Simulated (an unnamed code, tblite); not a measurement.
# The cluster CuO₂: one state, many levels, part 2 of 3

Aim: run the doublet of the cluster CuO₂ at one geometry on many levels, and compare frontier levels, spin and run time.

unnamed code, Gaussian basis; as each input shows. The steps go on from the part before.

### Step 13. LC-ωPBE(0.10)/def2-TZVP

The input, in.yaml:

```yaml
crystal:
  periodic: [false, false, false]
  atoms:
    - {symbol: Cu, position_ang: [-0.672232, -1.043450, 0.823068]}
    - {symbol: O, position_ang: [0.677778, 1.033599, -0.250898]}
    - {symbol: O, position_ang: [-0.005547, 0.009851, -0.572180]}
basis:
  gaussian: {orbitals: def2-TZVP, initial_orbitals: start.molden}
magnetization: {spin_polarized: true, initial_magnetization: 1}
hamiltonian: {xc: {name: LC-wPBE, parameters: {omega: 0.1/bohr}}}
scf: {omitted_lower_state_checks: [starts]}
output: {orbitals: {seedname: orbitals}}
```

Launch:

```
> dft run in.yaml --threads 2 --pin off --events-out ev --progress --plain --max-ram 4352MiB
```

The log of the run, cut to the lines that bear on the results:

```text
Functional definition: LC-wPBE
  name "LC-wPBE"
  cite "Vydrov & Scuseria, J. Chem. Phys. 125, 234109 (2006) doi:10.1063/1.2409292"
  cite "Heyd & Scuseria, J. Chem. Phys. 120, 7274 (2004) doi:10.1063/1.1668634"
  cite "Ernzerhof & Perdew, J. Chem. Phys. 109, 3313 (1998) doi:10.1063/1.476928"
  cite "Perdew, Burke & Ernzerhof, Phys. Rev. Lett. 77, 3865 (1996) doi:10.1103/PhysRevLett.77.3865"
  parent pbe
[...]
  with omega = 0.1/bohr from the input
[...]
755 factors; their error is unknown
43 factors; integrals over basis functions are off by at most 6.4e-6 eV
[...]
mean field -48723.53779231 eV, -1790.5569878672 hartree, gradient 6.8e-6 eV, S^2 0.940939; 0 other end points of the search recorded, 0 dependent functions left out
reference -48723.53779246 eV, -1790.5569878730 hartree; 23, 22 occupied and 84, 85 virtual orbitals, 755 factors
Total energy: -48723.53779246 eV, -1790.5569878730 hartree
Checks for a lower state left out: starts
```

It took 2.9 s on 2 threads of Arm Neoverse V2, shared host.

HOMO -6.37 eV, LUMO -2.55 eV (over both spins); ⟨S²⟩ 0.941 (pure: 0.75). Doubts: spin contamination.

### Step 14. LC-ωPBE(0.15)/def2-TZVP

in.yaml, as its differences from that of step 13:

```diff
@@ -9,3 +9,3 @@
 magnetization: {spin_polarized: true, initial_magnetization: 1}
-hamiltonian: {xc: {name: LC-wPBE, parameters: {omega: 0.1/bohr}}}
+hamiltonian: {xc: {name: LC-wPBE, parameters: {omega: 0.15/bohr}}}
 scf: {omitted_lower_state_checks: [starts]}
```

Same command.

The log of the run, cut to the lines that bear on the results:

```text
Functional definition: LC-wPBE
  name "LC-wPBE"
  cite "Vydrov & Scuseria, J. Chem. Phys. 125, 234109 (2006) doi:10.1063/1.2409292"
  cite "Heyd & Scuseria, J. Chem. Phys. 120, 7274 (2004) doi:10.1063/1.1668634"
  cite "Ernzerhof & Perdew, J. Chem. Phys. 109, 3313 (1998) doi:10.1063/1.476928"
  cite "Perdew, Burke & Ernzerhof, Phys. Rev. Lett. 77, 3865 (1996) doi:10.1103/PhysRevLett.77.3865"
  parent pbe
[...]
  with omega = 0.15/bohr from the input
[...]
755 factors; their error is unknown
64 factors; integrals over basis functions are off by at most 1.7e-5 eV
[...]
mean field -48723.63089912 eV, -1790.5604094795 hartree, gradient 4.7e-6 eV, S^2 0.966100; 0 other end points of the search recorded, 0 dependent functions left out
reference -48723.63089919 eV, -1790.5604094819 hartree; 23, 22 occupied and 84, 85 virtual orbitals, 755 factors
Total energy: -48723.63089919 eV, -1790.5604094819 hartree
Checks for a lower state left out: starts
```

Run time: 2.7 s. Hardware: 2 threads of Arm Neoverse V2, shared host.

Report: HOMO -6.80 eV, LUMO -2.06 eV (over both spins); ⟨S²⟩ 0.966 (pure: 0.75). Doubts: spin contamination.

### Step 15. LC-ωPBE(0.20)/def2-TZVP

in.yaml, as its differences from that of step 14:

```diff
@@ -9,3 +9,3 @@
 magnetization: {spin_polarized: true, initial_magnetization: 1}
-hamiltonian: {xc: {name: LC-wPBE, parameters: {omega: 0.15/bohr}}}
+hamiltonian: {xc: {name: LC-wPBE, parameters: {omega: 0.2/bohr}}}
 scf: {omitted_lower_state_checks: [starts]}
```

Same command.

The log of the run, cut to the lines that bear on the results:

```text
Functional definition: LC-wPBE
  name "LC-wPBE"
  cite "Vydrov & Scuseria, J. Chem. Phys. 125, 234109 (2006) doi:10.1063/1.2409292"
  cite "Heyd & Scuseria, J. Chem. Phys. 120, 7274 (2004) doi:10.1063/1.1668634"
  cite "Ernzerhof & Perdew, J. Chem. Phys. 109, 3313 (1998) doi:10.1063/1.476928"
  cite "Perdew, Burke & Ernzerhof, Phys. Rev. Lett. 77, 3865 (1996) doi:10.1103/PhysRevLett.77.3865"
  parent pbe
[...]
  with omega = 0.2/bohr from the input
[...]
755 factors; their error is unknown
87 factors; integrals over basis functions are off by at most 1.9e-4 eV
[...]
mean field -48723.73957091 eV, -1790.5644030941 hartree, gradient 1.8e-5 eV, S^2 0.972644; 0 other end points of the search recorded, 0 dependent functions left out
reference -48723.73957094 eV, -1790.5644030953 hartree; 23, 22 occupied and 84, 85 virtual orbitals, 755 factors
Total energy: -48723.73957094 eV, -1790.5644030953 hartree
Checks for a lower state left out: starts
```

It took 3.5 s on 2 threads of Arm Neoverse V2, shared host.

From the report: HOMO -7.08 eV, LUMO -1.71 eV (over both spins); ⟨S²⟩ 0.973 (pure: 0.75). Doubts: spin contamination.

### Step 16. LC-ωPBE(0.30)/def2-TZVP

in.yaml, as its differences from that of step 15:

```diff
@@ -9,3 +9,3 @@
 magnetization: {spin_polarized: true, initial_magnetization: 1}
-hamiltonian: {xc: {name: LC-wPBE, parameters: {omega: 0.2/bohr}}}
+hamiltonian: {xc: {name: LC-wPBE, parameters: {omega: 0.3/bohr}}}
 scf: {omitted_lower_state_checks: [starts]}
```

Same command.

The log of the run, cut to the lines that bear on the results:

```text
Functional definition: LC-wPBE
  name "LC-wPBE"
  cite "Vydrov & Scuseria, J. Chem. Phys. 125, 234109 (2006) doi:10.1063/1.2409292"
  cite "Heyd & Scuseria, J. Chem. Phys. 120, 7274 (2004) doi:10.1063/1.1668634"
  cite "Ernzerhof & Perdew, J. Chem. Phys. 109, 3313 (1998) doi:10.1063/1.476928"
  cite "Perdew, Burke & Ernzerhof, Phys. Rev. Lett. 77, 3865 (1996) doi:10.1103/PhysRevLett.77.3865"
  parent pbe
[...]
  with omega = 0.3/bohr from the input
[...]
755 factors; their error is unknown
134 factors; integrals over basis functions are off by at most 5.3e-5 eV
[...]
mean field -48724.00767884 eV, -1790.5742558788 hartree, gradient 7.1e-6 eV, S^2 0.873568; 0 other end points of the search recorded, 0 dependent functions left out
reference -48724.00767885 eV, -1790.5742558793 hartree; 23, 22 occupied and 84, 85 virtual orbitals, 755 factors
Total energy: -48724.00767885 eV, -1790.5742558793 hartree
Checks for a lower state left out: starts
```

It took 5.5 s on 2 threads of Arm Neoverse V2, shared host.

Report: HOMO -7.36 eV, LUMO -1.23 eV (over both spins); ⟨S²⟩ 0.874 (pure: 0.75).

### Step 17. PBE-D4/def2-SVP

in.yaml, as its differences from that of step 16:

```diff
@@ -7,5 +7,5 @@
 basis:
-  gaussian: {orbitals: def2-TZVP, initial_orbitals: start.molden}
+  gaussian: {orbitals: def2-SVP, initial_orbitals: start.molden}
 magnetization: {spin_polarized: true, initial_magnetization: 1}
-hamiltonian: {xc: {name: LC-wPBE, parameters: {omega: 0.3/bohr}}}
+hamiltonian: {xc: pbe, dispersion: d4}
 scf: {omitted_lower_state_checks: [starts]}
```

Launched as before.

The log of the run, cut to the lines that bear on the results:

```text
Functional definition: PBE
  name "PBE"
  cite "Perdew, Burke & Ernzerhof, Phys. Rev. Lett. 77, 3865 (1996) doi:10.1103/PhysRevLett.77.3865"
  parent pbe
[...]
670 factors; their error is unknown
[...]
mean field -48710.67110539 eV, -1790.0841458443 hartree, gradient 1.3e-5 eV, S^2 0.951251; 0 other end points of the search recorded, 0 dependent functions left out
reference -48710.67115187 eV, -1790.0841475525 hartree; 23, 22 occupied and 36, 37 virtual orbitals, 670 factors
Total energy: -48710.71099000 eV, -1790.0856115768 hartree
Checks for a lower state left out: starts
```

Wall time 1.2 s (2 threads of Arm Neoverse V2, shared host).

Report: HOMO -4.44 eV, LUMO -3.57 eV (over both spins); ⟨S²⟩ 0.951 (pure: 0.75). Doubts: spin contamination.

### Step 18. PBE0-D4/def2-SVP

in.yaml, as its differences from that of step 17:

```diff
@@ -9,3 +9,3 @@
 magnetization: {spin_polarized: true, initial_magnetization: 1}
-hamiltonian: {xc: pbe, dispersion: d4}
+hamiltonian: {xc: pbe0, dispersion: d4}
 scf: {omitted_lower_state_checks: [starts]}
```

The command is unchanged.

The log of the run, cut to the lines that bear on the results:

```text
Functional definition: PBE0
  name "PBE0"
  cite "Adamo & Barone, J. Chem. Phys. 110, 6158 (1999) doi:10.1063/1.478522"
  cite "Perdew, Burke & Ernzerhof, Phys. Rev. Lett. 77, 3865 (1996) doi:10.1103/PhysRevLett.77.3865"
  parent pbe
[...]
610 factors; integrals over basis functions are off by at most 4.7e-4 eV
[...]
mean field -48710.12553701 eV, -1790.0640965763 hartree, gradient 2.0e-5 eV, S^2 0.981710; 0 other end points of the search recorded, 0 dependent functions left out
reference -48710.12557195 eV, -1790.0640978600 hartree; 23, 22 occupied and 36, 37 virtual orbitals, 610 factors
Total energy: -48710.15847994 eV, -1790.0653072066 hartree
Checks for a lower state left out: starts
```

Wall time 1.5 s (2 threads of Arm Neoverse V2, shared host).

From the report: HOMO -5.04 eV, LUMO -2.57 eV (over both spins); ⟨S²⟩ 0.982 (pure: 0.75). Doubts: spin contamination.

### Step 19. PBE0-D4/def2-QZVPP

in.yaml, as its differences from that of step 18:

```diff
@@ -7,3 +7,3 @@
 basis:
-  gaussian: {orbitals: def2-SVP, initial_orbitals: start.molden}
+  gaussian: {orbitals: "def2-QZVPP.json", initial_orbitals: start.molden}
 magnetization: {spin_polarized: true, initial_magnetization: 1}
```

The command is unchanged.

The log of the run, cut to the lines that bear on the results:

```text
Functional definition: PBE0
  name "PBE0"
  cite "Adamo & Barone, J. Chem. Phys. 110, 6158 (1999) doi:10.1063/1.478522"
  cite "Perdew, Burke & Ernzerhof, Phys. Rev. Lett. 77, 3865 (1996) doi:10.1103/PhysRevLett.77.3865"
  parent pbe
[...]
1006 factors; their error is unknown
[...]
mean field -48723.25910589 eV, -1790.5467463304 hartree, gradient 7.4e-6 eV, S^2 0.928094; 0 other end points of the search recorded, 0 dependent functions left out
reference -48723.25914064 eV, -1790.5467476072 hartree; 23, 22 occupied and 191, 192 virtual orbitals, 1006 factors
Total energy: -48723.29204863 eV, -1790.5479569537 hartree
Checks for a lower state left out: starts
```

It took 6.5 s on 2 threads of Arm Neoverse V2, shared host.

Report: HOMO -5.52 eV, LUMO -2.99 eV (over both spins); ⟨S²⟩ 0.928 (pure: 0.75). Doubts: spin contamination.

### Step 20. HF/STO-3G

in.yaml, as its differences from that of step 19:

```diff
@@ -7,5 +7,5 @@
 basis:
-  gaussian: {orbitals: "def2-QZVPP.json", initial_orbitals: start.molden}
+  gaussian: {orbitals: STO-3G, initial_orbitals: start.molden}
 magnetization: {spin_polarized: true, initial_magnetization: 1}
-hamiltonian: {xc: pbe0, dispersion: d4}
+hamiltonian: {xc: hf}
 scf: {omitted_lower_state_checks: [starts]}
```

Same command.

The log of the run, cut to the lines that bear on the results:

```text
Functional definition: HF
  name "HF"
  cite "Fock, Z. Phys. 61, 126 (1930) doi:10.1007/BF01340294"
  parent pbe
[...]
300 factors; integrals over basis functions are off by at most 8.0e-4 eV
[...]
a density is far from that of the atoms, so the factors are made again for it
310 factors; integrals over basis functions are off by at most 2.6e-5 eV
[...]
mean field -48111.59308827 eV, -1768.0684347850 hartree, gradient 9.4e-6 eV, S^2 1.824952; 0 other end points of the search recorded, 0 dependent functions left out
reference -48111.59308827 eV, -1768.0684347850 hartree; 23, 22 occupied and 5, 6 virtual orbitals, 310 factors
Total energy: -48111.59308827 eV, -1768.0684347850 hartree
Checks for a lower state left out: starts
```

Run time: 1.6 s. Hardware: 2 threads of Arm Neoverse V2, shared host.

HOMO -7.11 eV, LUMO 2.99 eV (over both spins); ⟨S²⟩ 1.825 (pure: 0.75). Doubts: spin contamination.

### Step 21. HF/6-31G

in.yaml, as its differences from that of step 20:

```diff
@@ -7,3 +7,3 @@
 basis:
-  gaussian: {orbitals: STO-3G, initial_orbitals: start.molden}
+  gaussian: {orbitals: 6-31G, initial_orbitals: start.molden}
 magnetization: {spin_polarized: true, initial_magnetization: 1}
```

The command is unchanged.

The log of the run, cut to the lines that bear on the results:

```text
Functional definition: HF
  name "HF"
  cite "Fock, Z. Phys. 61, 126 (1930) doi:10.1007/BF01340294"
  parent pbe
[...]
442 factors; integrals over basis functions are off by at most 5.6e-4 eV
[...]
mean field -48659.31363355 eV, -1788.1967935657 hartree, gradient 7.1e-6 eV, S^2 1.736346; 0 other end points of the search recorded, 0 dependent functions left out
reference -48659.31363355 eV, -1788.1967935657 hartree; 23, 22 occupied and 24, 25 virtual orbitals, 442 factors
Total energy: -48659.31363355 eV, -1788.1967935657 hartree
Checks for a lower state left out: starts
```

Run time: 0.4 s. Hardware: 2 threads of Arm Neoverse V2, shared host.

HOMO -8.71 eV, LUMO -0.33 eV (over both spins); ⟨S²⟩ 1.736 (pure: 0.75). Doubts: spin contamination.

### Step 22. B3LYP-D4/6-31G

in.yaml, as its differences from that of step 21:

```diff
@@ -9,3 +9,3 @@
 magnetization: {spin_polarized: true, initial_magnetization: 1}
-hamiltonian: {xc: hf}
+hamiltonian: {xc: {name: B3LYP}, dispersion: d4}
 scf: {omitted_lower_state_checks: [starts]}
```

Same command.

The log of the run, cut to the lines that bear on the results:

```text
Functional definition: B3LYP
  name "B3LYP"
  cite "Stephens, Devlin, Chabalowski & Frisch, J. Phys. Chem. 98, 11623 (1994) doi:10.1021/j100096a001"
  cite "Becke, Phys. Rev. A 38, 3098 (1988) doi:10.1103/PhysRevA.38.3098"
  cite "Lee, Yang & Parr, Phys. Rev. B 37, 785 (1988) doi:10.1103/PhysRevB.37.785"
  cite "Vosko, Wilk & Nusair, Can. J. Phys. 58, 1200 (1980) doi:10.1139/p80-159"
[...]
442 factors; integrals over basis functions are off by at most 5.6e-4 eV
[...]
mean field -48721.82697971 eV, -1790.4941166639 hartree, gradient 1.9e-5 eV, S^2 1.100101; 0 other end points of the search recorded, 0 dependent functions left out
reference -48721.82716801 eV, -1790.4941235839 hartree; 23, 22 occupied and 24, 25 virtual orbitals, 442 factors
Total energy: -48721.89313975 eV, -1790.4965480006 hartree
Checks for a lower state left out: starts
```

Wall time 1.4 s (2 threads of Arm Neoverse V2, shared host).

HOMO -5.51 eV, LUMO -3.23 eV (over both spins); ⟨S²⟩ 1.100 (pure: 0.75). Doubts: spin contamination.

### Step 23. PBE0-D4/def2-TZVPD

in.yaml, as its differences from that of step 22:

```diff
@@ -7,5 +7,5 @@
 basis:
-  gaussian: {orbitals: 6-31G, initial_orbitals: start.molden}
+  gaussian: {orbitals: def2-TZVPD, initial_orbitals: start.molden}
 magnetization: {spin_polarized: true, initial_magnetization: 1}
-hamiltonian: {xc: {name: B3LYP}, dispersion: d4}
+hamiltonian: {xc: pbe0, dispersion: d4}
 scf: {omitted_lower_state_checks: [starts]}
```

The command is unchanged.

The log of the run, cut to the lines that bear on the results:

```text
Functional definition: PBE0
  name "PBE0"
  cite "Adamo & Barone, J. Chem. Phys. 110, 6158 (1999) doi:10.1063/1.478522"
  cite "Perdew, Burke & Ernzerhof, Phys. Rev. Lett. 77, 3865 (1996) doi:10.1103/PhysRevLett.77.3865"
  parent pbe
[...]
916 factors; their error is unknown
[...]
mean field -48721.89699011 eV, -1790.4966894987 hartree, gradient 8.6e-6 eV, S^2 0.944375; 0 other end points of the search recorded, 0 dependent functions left out
reference -48721.89703156 eV, -1790.4966910219 hartree; 23, 22 occupied and 105, 106 virtual orbitals, 916 factors
Total energy: -48721.92993955 eV, -1790.4979003684 hartree
Checks for a lower state left out: starts
```

Run time: 3.9 s. Hardware: 2 threads of Arm Neoverse V2, shared host.

From the report: HOMO -5.55 eV, LUMO -3.04 eV (over both spins); ⟨S²⟩ 0.944 (pure: 0.75). Doubts: spin contamination.

(Continued in part 3 of 3.)
